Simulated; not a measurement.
According to plane-wave PAW LDA, Rb in the bcc (W type) structure (Im-3m) relaxes to a = 5.371 Å.

Electronic character: metallic (no gap).

Measured, for comparison: a (Å) 5.576 [static lattice; 0 K; as given in Gábor I. Csonka, John P. Perdew, Adrienn Ruzsinszky et al., Physical Review B (2009), arXiv:0903.4037] against 5.371. The calculation is for a static lattice.

The cell was relaxed with LDA under the symmetry of its start. Scalar-relativistic: spin–orbit coupling is off unless named, which matters more the heavier the elements.

Potentials: the earlier of the program's two PAW sets. The files were generated under PBE; for other functionals the program regenerates the frozen cores, and for LDA and PBEsol the local potential too.
